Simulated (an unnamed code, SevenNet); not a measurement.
Lattice constant a of skutterudite CoSb3: levels of theory against measurement

Reference value: 9.037 Å (measured, room temperature, no zero-point or thermal correction; as tabulated in Alexeev et al. (2016), arXiv:1601.07731).

| level (code) | value (Å) | difference (%) |
|---|---|---|
| SevenNet-l3i5 (SevenNet) | 9.125 | +0.97 |
| LDA (unnamed code) | 8.915 | -1.35 |
| PBE (unnamed code) | 9.117 | +0.89 |
| PBEsol (unnamed code) | 8.985 | -0.58 |
| PBE-D4 (unnamed code) | 9.005 | -0.35 |
| r²SCAN (unnamed code) | 9.056 | +0.21 |
| r²SCAN+rVV10 (unnamed code) | 9.021 | -0.18 |
| HSE06 (unnamed code) | 9.004 | -0.37 |
| PBE0 (unnamed code) | 9.001 | -0.40 |

The reference is not for a static lattice or low temperature, so close values are not ranked against it. Off by more than 1.25 % (a bound picked here): LDA (-1.35 %).

The measured value isn't corrected to a static lattice, so vibrations enter the comparison. A static lattice is as a rule a little smaller than the measured one. The crystal itself was run without spin with LDA, PBE, PBEsol, PBE-D4, r²SCAN, r²SCAN+rVV10, HSE06, PBE0. Cutoffs and k meshes differ between the levels. The unnamed code's density-functional and Hartree–Fock values are scalar-relativistic unless marked +SOC, with PAW data made under PBE.

Machine-learned potentials (SevenNet-l3i5) are trained on DFT data, which may include these solids.

Differences are worked out from the printed values.

The unnamed code is an electronic-structure program.
